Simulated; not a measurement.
# H3O (doublet): one geometry, many settings at distance H1–H2 along a hydrogen transfer = 1.179 Å

Aim: run H3O (doublet) at one geometry under a spread of methods and options, and see what each costs and gives.

Computed with an electronic-structure code, Gaussian basis. Level: the settings change from run to run.

5 further runs of the same task are left out: 4 that didn't finish, 1 set aside as unsound or not needed.

## Step 1: The system

The geometry derives from fragments relaxed apart (PBE0/def2-TZVP) and kept rigid, so it is no stationary point. A hydrogen atom is moved between rigid fragments.

4 atoms, charge 0, spin multiplicity 2.

Atoms are counted from 1 here; the program's logs count them from 0.

Bond lengths: H2–O3 1.062 Å, O3–H4 0.973 Å. Angles: H2–O3–H4 105.0°.

## Step 2: BCCD on UHF/STO-3G

in.yaml reads:

```yaml
crystal:
  periodic: [false, false, false]
  atoms:
    - {symbol: H, position_ang: [-2.079336, 0.049803, 0.000000]}
    - {symbol: H, position_ang: [-0.900336, 0.049803, 0.000000]}
    - {symbol: O, position_ang: [0.161664, 0.049803, 0.000000]}
    - {symbol: H, position_ang: [0.413523, -0.890147, 0.000000]}
basis:
  gaussian: {orbitals: STO-3G}
magnetization: {spin_polarized: true, initial_magnetization: 1}
correlation: {method: bccd, electrons: all}
accuracy: high
```

Started as:

```console
$ dft run in.yaml --threads 1 --pin off --events-out ev --progress --plain --max-ram 2393MiB
```

Output:

```text
Functional definition: HF
  name "HF"
  cite "Fock, Z. Phys. 61, 126 (1930) doi:10.1007/BF01340294"
  parent pbe
  exchange = exact_x
  correlation = 0
108 factors; integrals over basis functions are off by at most 5.0e-8 eV
mean field evaluation 1: about -2050.6515 eV, gradient 1.3e1 eV
mean field evaluation 2: about -2050.6896 eV, gradient 1.3e1 eV
mean field evaluation 4: about -2052.1455 eV, gradient 1.4e0 eV
mean field evaluation 8: about -2052.1724 eV, gradient 1.6e-3 eV
mean field evaluation 16: about -2052.1194 eV, gradient 2.2e-1 eV
mean field evaluation 32: about -2052.1820 eV, gradient 8.2e-1 eV
mean field evaluation 64: about -2051.8526 eV, gradient 5.8e0 eV
mean field -2052.17244101 eV, -75.4159461948 hartree, gradient 7.3e-8 eV, S^2 0.779696; 3 other end points of the search recorded, 0 dependent functions left out
determinant -2052.17244101 eV, -75.4159461948 hartree, with singles and doubles -2053.73895620 eV, -75.4735145659 hartree
determinant -2049.38381509 eV, -75.3134660822 hartree, with singles and doubles -2050.87375758 eV, -75.3682204589 hartree
reference -2052.17244101 eV, -75.4159461948 hartree; 6, 5 occupied and 2, 3 virtual orbitals, 108 factors
second order -1.05772044 eV of doubles, -0.00000000 eV of singles
cycle   1  -1.56615705 eV  change    3.6e-4 eV  update   4.1e-3
cycle   2  -1.56414243 eV  change    2.0e-3 eV  update   8.5e-4
cycle   3  -1.56383320 eV  change    3.1e-4 eV  update   3.7e-4
cycle   4  -1.56404273 eV  change   -2.1e-4 eV  update   1.6e-4
cycle   5  -1.56422658 eV  change   -1.8e-4 eV  update   8.3e-5
cycle   6  -1.56425298 eV  change   -2.6e-5 eV  update   3.4e-5
cycle   7  -1.56424436 eV  change    8.6e-6 eV  update   9.0e-6
cycle   8  -1.56423965 eV  change    4.7e-6 eV  update   2.0e-6
cycle   9  -1.56423889 eV  change    7.7e-7 eV  update   5.9e-7
cycle  10  -1.56423915 eV  change   -2.6e-7 eV  update   1.6e-7
cycle  11  -1.56423939 eV  change   -2.4e-7 eV  update   7.2e-8
cycle  12  -1.56423935 eV  change    3.9e-8 eV  update   2.9e-8
cycle  13  -1.56423930 eV  change    4.6e-8 eV  update   1.5e-8
cycle  14  -1.56423936 eV  change   -5.1e-8 eV  update   1.8e-8
cycle  15  -1.56423938 eV  change   -2.2e-8 eV  update   7.5e-9
cycle  16  -1.56423938 eV  change   -2.6e-9 eV  update   2.4e-9
cycle  17  -1.56423938 eV  change    2.3e-9 eV  update  9.7e-10
cycle  18  -1.56423938 eV  change   5.9e-10 eV  update  2.9e-10
Total energy: -2053.73668039 eV, -75.4734309316 hartree
```

Run time: 0.21 s. Hardware: 1 thread of Arm Neoverse V1, shared host.

From the report: ⟨S²⟩ of the determinant 0.780 (pure doublet: 0.75); correlation -1.5642 eV; largest double amplitude 0.07.

## Step 3: MP2 on UHF/6-31G

Changes to in.yaml since step 2:

```diff
@@ -8,5 +8,5 @@
 basis:
-  gaussian: {orbitals: STO-3G}
+  gaussian: {orbitals: 6-31G}
 magnetization: {spin_polarized: true, initial_magnetization: 1}
-correlation: {method: bccd, electrons: all}
-accuracy: high
+correlation: {method: mp2, electrons: outside_noble_gas}
+output: {forces: true}
```

Same command.

Output:

```text
Functional definition: HF
  name "HF"
  cite "Fock, Z. Phys. 61, 126 (1930) doi:10.1007/BF01340294"
  parent pbe
  exchange = exact_x
  correlation = 0
171 factors; integrals over basis functions are off by at most 5.2e-4 eV
mean field evaluation 1: about -2078.3246 eV, gradient 2.1e1 eV
mean field evaluation 2: about -2078.3265 eV, gradient 2.1e1 eV
mean field evaluation 4: about -2080.4379 eV, gradient 2.1e0 eV
mean field evaluation 8: about -2080.4989 eV, gradient 1.1e-3 eV
mean field evaluation 16: about -2077.8223 eV, gradient 1.1e-1 eV
mean field evaluation 32: about -2080.4989 eV, gradient 2.5e-6 eV
mean field -2080.49893842 eV, -76.4569257741 hartree, gradient 2.5e-6 eV, S^2 0.766734; 3 other end points of the search recorded, 0 dependent functions left out
1 core orbitals not correlated: weight in the atoms' cores, before any rotation towards them, 1.000 or more for the frozen orbitals, at most 0.000 for the correlated occupied ones
reference -2080.49893842 eV, -76.4569257741 hartree; 5, 4 occupied and 9, 10 virtual orbitals, 171 factors
second order -3.62631480 eV of doubles, -0.00000000 eV of singles
the calculation of the forces begins
Total energy: -2084.12525322 eV, -76.5901903849 hartree
Atom 0 at    -2.079336     0.049803     0.000000 Å, force    -1.062251    -0.022105    -0.000000 eV/Å
Atom 1 at    -0.900336     0.049803     0.000000 Å, force     2.938900     0.226030     0.000000 eV/Å
Atom 2 at     0.161664     0.049803     0.000000 Å, force    -2.178366     0.165692    -0.000000 eV/Å
Atom 3 at     0.413523    -0.890147     0.000000 Å, force     0.301717    -0.369617    -0.000000 eV/Å
Dipole moment:    -0.316587    -0.410709    -0.000000 e Å
```

It took 0.12 s on 1 thread of Arm Neoverse V1, shared host.

From the report: ⟨S²⟩ of the determinant 0.767 (pure doublet: 0.75).

## Step 4: MRCISD+Q(relaxed)(3,5)/6-31G

Changes to in.yaml since step 3:

```diff
@@ -9,4 +9,4 @@
   gaussian: {orbitals: 6-31G}
-magnetization: {spin_polarized: true, initial_magnetization: 1}
-correlation: {method: mp2, electrons: outside_noble_gas}
-output: {forces: true}
+magnetization: {spin_polarized: false, initial_magnetization: 1}
+correlation: {method: fic_mrcisd_q_relaxed, electrons: outside_noble_gas, active_space: {window: {electrons: 3, orbitals: 5}, states: [{multiplicity: 2, weights: [1, 0.5, 1]}]}}
+scf: {lower_state_search: light}
```

The command is unchanged.

Output:

```text
Functional definition: HF
  name "HF"
  cite "Fock, Z. Phys. 61, 126 (1930) doi:10.1007/BF01340294"
  parent pbe
  exchange = exact_x
  correlation = 0
269 factors; integrals over basis functions are off by at most 2.3e-8 eV
mean field evaluation 1: about -2078.2695 eV, gradient 2.8e1 eV
mean field evaluation 2: about -2078.2705 eV, gradient 2.8e1 eV
mean field evaluation 4: about -2080.3199 eV, gradient 2.7e0 eV
mean field evaluation 8: about -2080.4025 eV, gradient 1.5e-4 eV
mean field -2080.40248943 eV, -76.4533813390 hartree, gradient 3.0e-6 eV, S^2 0.750000; 0 other end points of the search recorded, 0 dependent functions left out
reference -2080.40248943 eV, -76.4533813390 hartree; 6, 5 occupied and 9, 10 virtual orbitals, 269 factors
state -2080.40909832 eV, -76.4536242114 hartree
state -2077.85614927 eV, -76.3598050644 hartree
state -2072.20110068 eV, -76.1519858617 hartree
contracted CI cycle   1: correlation 0.00000000 eV, 0.0000000000 hartree, residual 1.81e1 eV
contracted CI cycle   2: correlation -3.50790105 eV, -0.1289129859 hartree, residual 3.71e0 eV
contracted CI cycle   3: correlation -3.72492273 eV, -0.1368883854 hartree, residual 1.30e0 eV
contracted CI cycle   4: correlation -3.75397473 eV, -0.1379560267 hartree, residual 5.42e-1 eV
contracted CI cycle   5: correlation -3.75868382 eV, -0.1381290828 hartree, residual 2.26e-1 eV
contracted CI cycle   6: correlation -3.75961028 eV, -0.1381631296 hartree, residual 8.60e-2 eV
contracted CI cycle   7: correlation -3.75974979 eV, -0.1381682563 hartree, residual 3.78e-2 eV
contracted CI cycle   8: correlation -3.75977422 eV, -0.1381691540 hartree, residual 1.45e-2 eV
contracted CI cycle   9: correlation -3.75977740 eV, -0.1381692710 hartree, residual 5.21e-3 eV
contracted CI cycle  10: correlation -3.75977783 eV, -0.1381692867 hartree, residual 1.67e-3 eV
contracted CI cycle  11: correlation -3.75977787 eV, -0.1381692884 hartree, residual 4.93e-4 eV
state -2080.40909832 eV, -76.4536242114 hartree; corrected -2084.39986179 eV, -76.6002820638 hartree
contracted CI cycle   1: correlation 0.00000000 eV, 0.0000000000 hartree, residual 1.66e1 eV
contracted CI cycle   2: correlation -3.01629664 eV, -0.1108468572 hartree, residual 3.29e0 eV
contracted CI cycle   3: correlation -3.16913703 eV, -0.1164636378 hartree, residual 1.38e0 eV
contracted CI cycle   4: correlation -3.19523705 eV, -0.1174227958 hartree, residual 5.32e-1 eV
contracted CI cycle   5: correlation -3.19976097 eV, -0.1175890469 hartree, residual 1.65e-1 eV
contracted CI cycle   6: correlation -3.20016204 eV, -0.1176037859 hartree, residual 5.16e-2 eV
contracted CI cycle   7: correlation -3.20020173 eV, -0.1176052443 hartree, residual 1.54e-2 eV
contracted CI cycle   8: correlation -3.20020538 eV, -0.1176053785 hartree, residual 4.47e-3 eV
contracted CI cycle   9: correlation -3.20020569 eV, -0.1176053899 hartree, residual 1.70e-3 eV
contracted CI cycle  10: correlation -3.20020573 eV, -0.1176053915 hartree, residual 7.61e-4 eV
state -2077.85614927 eV, -76.3598050644 hartree; corrected -2081.20022275 eV, -76.4826974981 hartree
contracted CI cycle   1: correlation 0.00000000 eV, 0.0000000000 hartree, residual 1.66e1 eV
contracted CI cycle   2: correlation -3.01084996 eV, -0.1106466952 hartree, residual 3.29e0 eV
contracted CI cycle   3: correlation -3.18236288 eV, -0.1169496788 hartree, residual 1.13e0 eV
contracted CI cycle   4: correlation -3.19227383 eV, -0.1173138993 hartree, residual 8.18e-1 eV
contracted CI cycle   5: correlation -3.19227110 eV, -0.1173137990 hartree, residual 8.12e-1 eV
contracted CI cycle   6: correlation -3.20213356 eV, -0.1176762377 hartree, residual 4.19e-1 eV
contracted CI cycle   7: correlation -3.20102045 eV, -0.1176353319 hartree, residual 5.03e-1 eV
contracted CI cycle   8: correlation -3.20249282 eV, -0.1176894405 hartree, residual 4.33e-1 eV
contracted CI cycle   9: correlation -3.20463629 eV, -0.1177682116 hartree, residual 1.69e-1 eV
contracted CI cycle  10: correlation -3.20473946 eV, -0.1177720027 hartree, residual 3.46e-1 eV
contracted CI cycle  11: correlation -3.20453987 eV, -0.1177646680 hartree, residual 1.40e-1 eV
contracted CI cycle  12: correlation -3.20478898 eV, -0.1177738227 hartree, residual 1.20e-1 eV
contracted CI cycle  13: correlation -3.20450929 eV, -0.1177635445 hartree, residual 1.75e-1 eV
contracted CI cycle  14: correlation -3.20483123 eV, -0.1177753756 hartree, residual 5.52e-2 eV
contracted CI cycle  15: correlation -3.20488697 eV, -0.1177774237 hartree, residual 3.22e-2 eV
contracted CI cycle  16: correlation -3.20485473 eV, -0.1177762390 hartree, residual 7.62e-2 eV
contracted CI cycle  17: correlation -3.20488375 eV, -0.1177773056 hartree, residual 2.75e-2 eV
contracted CI cycle  18: correlation -3.20497456 eV, -0.1177806426 hartree, residual 6.23e-1 eV
contracted CI cycle  19: correlation -3.20487660 eV, -0.1177770429 hartree, residual 5.04e-2 eV
contracted CI cycle  20: correlation -3.20489583 eV, -0.1177777494 hartree, residual 1.23e-2 eV
contracted CI cycle  21: correlation -3.20489690 eV, -0.1177777887 hartree, residual 8.91e-3 eV
contracted CI cycle  22: correlation -3.20489634 eV, -0.1177777682 hartree, residual 1.15e-2 eV
contracted CI cycle  23: correlation -3.20489789 eV, -0.1177778249 hartree, residual 5.14e-3 eV
contracted CI cycle  24: correlation -3.20489788 eV, -0.1177778249 hartree, residual 5.11e-3 eV
contracted CI cycle  25: correlation -3.20489799 eV, -0.1177778286 hartree, residual 5.25e-3 eV
contracted CI cycle  26: correlation -3.20489837 eV, -0.1177778429 hartree, residual 4.06e-3 eV
contracted CI cycle  27: correlation -3.20489837 eV, -0.1177778429 hartree, residual 3.96e-3 eV
contracted CI cycle  28: correlation -3.20489832 eV, -0.1177778408 hartree, residual 1.67e-3 eV
contracted CI cycle  29: correlation -3.20489834 eV, -0.1177778416 hartree, residual 1.33e-3 eV
state -2072.20110068 eV, -76.1519858617 hartree; corrected -2075.55506676 eV, -76.2752418417 hartree
Total energy: -2080.22201597 eV, -76.4467490618 hartree
```

It took 1.2 s on 1 thread of Arm Neoverse V1, shared host.

From the report: 24 determinants; active occupations (of the averaged states) 1.39, 1.18, 0.40, 0.03, 0.01.

(Continued in part 2 of 2.)
